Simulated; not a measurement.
# SiNH₂ (quartet): wB97M-V, B2PLYP, RPA-PBE over vertical spin and charge gaps and displaced geometries, cc-pVDZ, part 2 of 2

Gaussian basis; cc-pVDZ, all electrons in the functionals, frozen cores in the correlation of double hybrids and RPA. The steps go on from the part before.

**14. B2PLYP, displaced geometry v1**

in.yaml

```yaml
crystal:
  periodic: [false, false, false]
  atoms:
    - {symbol: Si, position_ang: [0.000459, 0.004589, 0.656485]}
    - {symbol: N, position_ang: [-0.000374, -0.011554, -1.080671]}
    - {symbol: H, position_ang: [0.047590, -0.805050, -1.652435]}
    - {symbol: H, position_ang: [-0.055187, 0.837748, -1.622633]}
basis:
  gaussian: {orbitals: cc-pVDZ}
magnetization: {spin_polarized: true, initial_magnetization: 3}
hamiltonian: {xc: {name: B2PLYP}}
correlation: {electrons: outside_noble_gas}
```

The run is started by

```
> dft run in.yaml --threads 1 --pin off --events-out ev --progress --plain --max-ram 2393MiB
```

The log of the run, shortened:

```text
Functional definition: B2PLYP
  name "B2PLYP"
  cite "Grimme, J. Chem. Phys. 124, 034108 (2006) doi:10.1063/1.2148954"
  cite "Becke, Phys. Rev. A 38, 3098 (1988) doi:10.1103/PhysRevA.38.3098"
  cite "Lee, Yang & Parr, Phys. Rev. B 37, 785 (1988) doi:10.1103/PhysRevB.37.785"
[...]
406 factors; integrals over basis functions are off by at most 1.4e-3 eV
[...]
mean field -9388.35532001 eV, -345.0156943547 hartree, gradient 4.8e-6 eV, S^2 3.753091; 3 other end points of the search recorded, 0 dependent functions left out
6 core orbitals not correlated: weight in the atoms' cores, before any rotation towards them, 1.000 or more for the frozen orbitals, at most 0.000 for the correlated occupied ones
reference -9388.35542894 eV, -345.0156983577 hartree; 7, 4 occupied and 29, 32 virtual orbitals, 406 factors
second order -7.13165592 eV of doubles, -0.00000000 eV of singles
Total energy: -9390.28097604 eV, -345.0864609084 hartree
```

It took 1.5 s on 1 thread of Arm Neoverse V2, shared host.

From the report: ⟨S²⟩ of the determinant 3.753 (pure quartet: 3.75).

From charge 0, quartet: +3.1 kJ/mol.

**15. B2PLYP, displaced geometry v2**

in.yaml

```yaml
crystal:
  periodic: [false, false, false]
  atoms:
    - {symbol: Si, position_ang: [0.054491, -0.000297, 0.646913]}
    - {symbol: N, position_ang: [-0.110383, 0.008077, -1.067496]}
    - {symbol: H, position_ang: [-0.033763, -0.877153, -1.604827]}
    - {symbol: H, position_ang: [0.049346, 0.773189, -1.586613]}
basis:
  gaussian: {orbitals: cc-pVDZ}
magnetization: {spin_polarized: true, initial_magnetization: 3}
hamiltonian: {xc: {name: B2PLYP}}
correlation: {electrons: outside_noble_gas}
```

Same command.

The log of the run, shortened:

```text
Functional definition: B2PLYP
  name "B2PLYP"
  cite "Grimme, J. Chem. Phys. 124, 034108 (2006) doi:10.1063/1.2148954"
  cite "Becke, Phys. Rev. A 38, 3098 (1988) doi:10.1103/PhysRevA.38.3098"
  cite "Lee, Yang & Parr, Phys. Rev. B 37, 785 (1988) doi:10.1103/PhysRevB.37.785"
[...]
406 factors; integrals over basis functions are off by at most 1.3e-3 eV
[...]
mean field -9388.26175310 eV, -345.0122558340 hartree, gradient 8.6e-6 eV, S^2 3.753616; 3 other end points of the search recorded, 0 dependent functions left out
6 core orbitals not correlated: weight in the atoms' cores, before any rotation towards them, 1.000 or more for the frozen orbitals, at most 0.000 for the correlated occupied ones
reference -9388.26186136 eV, -345.0122598127 hartree; 7, 4 occupied and 29, 32 virtual orbitals, 406 factors
second order -7.14272251 eV of doubles, -0.00000000 eV of singles
Total energy: -9390.19039644 eV, -345.0831321696 hartree
```

It took 1.6 s on 1 thread of Arm Neoverse V2, shared host.

From the report: ⟨S²⟩ of the determinant 3.754 (pure quartet: 3.75).

From charge 0, quartet: +11.8 kJ/mol.

**16. RPA-PBE, charge 0, quartet**

in.yaml

```yaml
crystal:
  periodic: [false, false, false]
  atoms:
    - {symbol: Si, position_ang: [0.000000, 0.000000, 0.651167]}
    - {symbol: N, position_ang: [0.000000, 0.000000, -1.074836]}
    - {symbol: H, position_ang: [0.000000, -0.852806, -1.603987]}
    - {symbol: H, position_ang: [0.000000, 0.852806, -1.603987]}
basis:
  gaussian: {orbitals: cc-pVDZ}
magnetization: {spin_polarized: true, initial_magnetization: 3}
hamiltonian: {xc: {name: PBE}}
correlation: {method: rpa, electrons: outside_noble_gas}
```

Launched as before.

The log of the run, shortened:

```text
Functional definition: PBE
  name "PBE"
  cite "Perdew, Burke & Ernzerhof, Phys. Rev. Lett. 77, 3865 (1996) doi:10.1103/PhysRevLett.77.3865"
  parent pbe
[...]
407 factors; integrals over basis functions are off by at most 1.4e-3 eV
[...]
mean field -9389.45367260 eV, -345.0560580678 hartree, gradient 1.7e-6 eV, S^2 3.750999; 6 other end points of the search recorded, 0 dependent functions left out
6 core orbitals not correlated: weight in the atoms' cores, before any rotation towards them, 1.000 or more for the frozen orbitals, at most 0.000 for the correlated occupied ones
reference -9371.78962677 eV, -344.4069163568 hartree; 7, 4 occupied and 29, 32 virtual orbitals, 407 factors
Total energy: -9381.80605101 eV, -344.7750131580 hartree
```

Wall time 3 s (1 thread of Arm Neoverse V2, shared host).

From the report: ⟨S²⟩ of the determinant 3.751 (pure quartet: 3.75).

**17. RPA-PBE, charge 0, doublet**

in.yaml: that of step 16 with these lines changed.

```diff
@@ -9,3 +9,3 @@
   gaussian: {orbitals: cc-pVDZ}
-magnetization: {spin_polarized: true, initial_magnetization: 3}
+magnetization: {spin_polarized: true, initial_magnetization: 1}
 hamiltonian: {xc: {name: PBE}}
```

Same command.

The log of the run, shortened:

```text
Functional definition: PBE
  name "PBE"
  cite "Perdew, Burke & Ernzerhof, Phys. Rev. Lett. 77, 3865 (1996) doi:10.1103/PhysRevLett.77.3865"
  parent pbe
[...]
407 factors; integrals over basis functions are off by at most 1.4e-3 eV
[...]
mean field -9392.99688097 eV, -345.1862685736 hartree, gradient 5.6e-6 eV, S^2 0.755722; 5 other end points of the search recorded, 0 dependent functions left out
6 core orbitals not correlated: weight in the atoms' cores, before any rotation towards them, 1.000 or more for the frozen orbitals, at most 0.000 for the correlated occupied ones
reference -9374.35520123 eV, -344.5011994790 hartree; 6, 5 occupied and 30, 31 virtual orbitals, 407 factors
Total energy: -9385.42677914 eV, -344.9080724627 hartree
```

Run time: 2.3 s. Hardware: 1 thread of Arm Neoverse V2, shared host.

From the report: ⟨S²⟩ of the determinant 0.756 (pure doublet: 0.75).

From charge 0, quartet: -349.3 kJ/mol.

**18. RPA-PBE, charge 0, sextet**

in.yaml: that of step 17 with these lines changed.

```diff
@@ -9,3 +9,3 @@
   gaussian: {orbitals: cc-pVDZ}
-magnetization: {spin_polarized: true, initial_magnetization: 1}
+magnetization: {spin_polarized: true, initial_magnetization: 5}
 hamiltonian: {xc: {name: PBE}}
```

The command is unchanged.

The log of the run, shortened:

```text
Functional definition: PBE
  name "PBE"
  cite "Perdew, Burke & Ernzerhof, Phys. Rev. Lett. 77, 3865 (1996) doi:10.1103/PhysRevLett.77.3865"
  parent pbe
[...]
407 factors; integrals over basis functions are off by at most 1.4e-3 eV
[...]
mean field -9383.19913196 eV, -344.8262079388 hartree, gradient 8.3e-6 eV, S^2 8.751686; 0 other end points of the search recorded, 0 dependent functions left out
6 core orbitals not correlated: weight in the atoms' cores, before any rotation towards them, 1.000 or more for the frozen orbitals, at most 0.000 for the correlated occupied ones
reference -9366.45829791 eV, -344.2109936346 hartree; 8, 3 occupied and 28, 33 virtual orbitals, 407 factors
Total energy: -9375.55228040 eV, -344.5451913269 hartree
```

It took 0.87 s on 1 thread of Arm Neoverse V2, shared host.

From the report: ⟨S²⟩ of the determinant 8.752 (pure sextet: 8.75).

From charge 0, quartet: +603.4 kJ/mol.

**19. RPA-PBE, charge 1, triplet**

in.yaml: that of step 18 with these lines changed.

```diff
@@ -9,3 +9,4 @@
   gaussian: {orbitals: cc-pVDZ}
-magnetization: {spin_polarized: true, initial_magnetization: 5}
+total_charge: 1
+magnetization: {spin_polarized: true, initial_magnetization: 2}
 hamiltonian: {xc: {name: PBE}}
```

Launched as before.

The log of the run, shortened:

```text
Functional definition: PBE
  name "PBE"
  cite "Perdew, Burke & Ernzerhof, Phys. Rev. Lett. 77, 3865 (1996) doi:10.1103/PhysRevLett.77.3865"
  parent pbe
[...]
407 factors; integrals over basis functions are off by at most 1.4e-3 eV
[...]
mean field -9382.84829117 eV, -344.8133147773 hartree, gradient 4.5e-6 eV, S^2 2.014422; 13 other end points of the search recorded, 0 dependent functions left out
6 core orbitals not correlated: weight in the atoms' cores, before any rotation towards them, 1.000 or more for the frozen orbitals, at most 0.000 for the correlated occupied ones
reference -9365.15752151 eV, -344.1631909838 hartree; 6, 4 occupied and 30, 32 virtual orbitals, 407 factors
Total energy: -9375.29216969 eV, -344.5356324349 hartree
```

Wall time 5 s (1 thread of Arm Neoverse V2, shared host).

From the report: ⟨S²⟩ of the determinant 2.014 (pure triplet: 2.00).

From charge 0, quartet: +628.5 kJ/mol.

**20. RPA-PBE, charge 1, quintet**

in.yaml: that of step 19 with these lines changed.

```diff
@@ -10,3 +10,3 @@
 total_charge: 1
-magnetization: {spin_polarized: true, initial_magnetization: 2}
+magnetization: {spin_polarized: true, initial_magnetization: 4}
 hamiltonian: {xc: {name: PBE}}
```

The command is unchanged.

The log of the run, shortened:

```text
Functional definition: PBE
  name "PBE"
  cite "Perdew, Burke & Ernzerhof, Phys. Rev. Lett. 77, 3865 (1996) doi:10.1103/PhysRevLett.77.3865"
  parent pbe
[...]
407 factors; integrals over basis functions are off by at most 1.4e-3 eV
[...]
mean field -9378.94661617 eV, -344.6699308658 hartree, gradient 3.4e-6 eV, S^2 6.002485; 0 other end points of the search recorded, 0 dependent functions left out
6 core orbitals not correlated: weight in the atoms' cores, before any rotation towards them, 1.000 or more for the frozen orbitals, at most 0.000 for the correlated occupied ones
reference -9363.26598053 eV, -344.0936781348 hartree; 7, 3 occupied and 29, 33 virtual orbitals, 407 factors
Total energy: -9371.59270528 eV, -344.3996796255 hartree
```

Wall time 0.93 s (1 thread of Arm Neoverse V2, shared host).

From the report: ⟨S²⟩ of the determinant 6.002 (pure quintet: 6.00).

From charge 0, quartet: +985.4 kJ/mol.

**21. RPA-PBE, displaced geometry v1**

in.yaml

```yaml
crystal:
  periodic: [false, false, false]
  atoms:
    - {symbol: Si, position_ang: [0.000459, 0.004589, 0.656485]}
    - {symbol: N, position_ang: [-0.000374, -0.011554, -1.080671]}
    - {symbol: H, position_ang: [0.047590, -0.805050, -1.652435]}
    - {symbol: H, position_ang: [-0.055187, 0.837748, -1.622633]}
basis:
  gaussian: {orbitals: cc-pVDZ}
magnetization: {spin_polarized: true, initial_magnetization: 3}
hamiltonian: {xc: {name: PBE}}
correlation: {method: rpa, electrons: outside_noble_gas}
```

Same command.

The log of the run, shortened:

```text
Functional definition: PBE
  name "PBE"
  cite "Perdew, Burke & Ernzerhof, Phys. Rev. Lett. 77, 3865 (1996) doi:10.1103/PhysRevLett.77.3865"
  parent pbe
[...]
406 factors; integrals over basis functions are off by at most 1.4e-3 eV
[...]
mean field -9389.41441497 eV, -345.0546153764 hartree, gradient 5.9e-6 eV, S^2 3.750999; 4 other end points of the search recorded, 0 dependent functions left out
6 core orbitals not correlated: weight in the atoms' cores, before any rotation towards them, 1.000 or more for the frozen orbitals, at most 0.000 for the correlated occupied ones
reference -9371.77311700 eV, -344.4063096338 hartree; 7, 4 occupied and 29, 32 virtual orbitals, 406 factors
Total energy: -9381.77686906 eV, -344.7739407413 hartree
```

Wall time 1.9 s (1 thread of Arm Neoverse V2, shared host).

From the report: ⟨S²⟩ of the determinant 3.751 (pure quartet: 3.75).

From charge 0, quartet: +2.8 kJ/mol.

**22. RPA-PBE, displaced geometry v2**

in.yaml

```yaml
crystal:
  periodic: [false, false, false]
  atoms:
    - {symbol: Si, position_ang: [0.054491, -0.000297, 0.646913]}
    - {symbol: N, position_ang: [-0.110383, 0.008077, -1.067496]}
    - {symbol: H, position_ang: [-0.033763, -0.877153, -1.604827]}
    - {symbol: H, position_ang: [0.049346, 0.773189, -1.586613]}
basis:
  gaussian: {orbitals: cc-pVDZ}
magnetization: {spin_polarized: true, initial_magnetization: 3}
hamiltonian: {xc: {name: PBE}}
correlation: {method: rpa, electrons: outside_noble_gas}
```

The command is unchanged.

The log of the run, shortened:

```text
Functional definition: PBE
  name "PBE"
  cite "Perdew, Burke & Ernzerhof, Phys. Rev. Lett. 77, 3865 (1996) doi:10.1103/PhysRevLett.77.3865"
  parent pbe
[...]
406 factors; integrals over basis functions are off by at most 1.3e-3 eV
[...]
mean field -9389.34033745 eV, -345.0518930780 hartree, gradient 3.5e-6 eV, S^2 3.751609; 4 other end points of the search recorded, 0 dependent functions left out
6 core orbitals not correlated: weight in the atoms' cores, before any rotation towards them, 1.000 or more for the frozen orbitals, at most 0.000 for the correlated occupied ones
reference -9371.57495328 eV, -344.3990272515 hartree; 7, 4 occupied and 29, 32 virtual orbitals, 406 factors
Total energy: -9381.69185632 eV, -344.7708165805 hartree
```

Run time: 1.8 s. Hardware: 1 thread of Arm Neoverse V2, shared host.

From the report: ⟨S²⟩ of the determinant 3.752 (pure quartet: 3.75).

From charge 0, quartet: +11.0 kJ/mol.

**23. The comparison**

The yardstick is UCCSDT(Q), where the cluster series has nearly closed. It comes from earlier runs at the same points. Energies in kJ/mol, counted from charge 0, quartet; blanks weren't run or aren't comparable.

| level | quartet to doublet | quartet to sextet | ionisation to the triplet cation | ionisation to the quintet cation | displacement v1 | displacement v2 |
| --- | --- | --- | --- | --- | --- | --- |
| UCCSDT(Q) | -333.0 | 601.0 | 625.3 | 964.7 | 2.9 | 12.8 |
| wB97M-V | -374.4 | 632.6 | 625.0 | 1002.2 | 3.3 | 12.0 |
| B2PLYP | -351.6 | 616.7 | 625.3 | 987.8 | 3.1 | 11.8 |
| RPA-PBE | -349.3 | 603.4 | 628.5 | 985.4 | 2.8 | 11.0 |

Largest miss and mean time a point (UCCSDT(Q) took 16 s a point; shared hosts):

```csv
level,largest miss (kJ/mol),where,time a point
wB97M-V,-41.3,quartet to doublet,5.3 s
B2PLYP,+23.0,ionisation to the quintet cation,1.6 s
RPA-PBE,+20.7,ionisation to the quintet cation,2.2 s
```

**24. What came out**

This closing draws on all 2 parts.

| quantity | value |
| --- | --- |
| quartet to doublet, UCCSDT(Q) | -333.0 kJ/mol |
| quartet to sextet, UCCSDT(Q) | 601.0 kJ/mol |
| ionisation to the triplet cation, UCCSDT(Q) | 625.3 kJ/mol |
| ionisation to the quintet cation, UCCSDT(Q) | 964.7 kJ/mol |
| displacement v1, UCCSDT(Q) | 2.9 kJ/mol |
| displacement v2, UCCSDT(Q) | 12.8 kJ/mol |
| largest miss, wB97M-V | -41.3 kJ/mol (quartet to doublet) |
| largest miss, B2PLYP | +23.0 kJ/mol (ionisation to the quintet cation) |
| largest miss, RPA-PBE | +20.7 kJ/mol (ionisation to the quintet cation) |

In words: Of the functionals, RPA-PBE keep the smallest largest miss at the points compared (at most 20.7 kJ/mol) and wB97M-V strays most (41.3 kJ/mol, at quartet to doublet). Functionals and the yardstick converge differently with the basis, so part of each miss in cc-pVDZ is the basis.
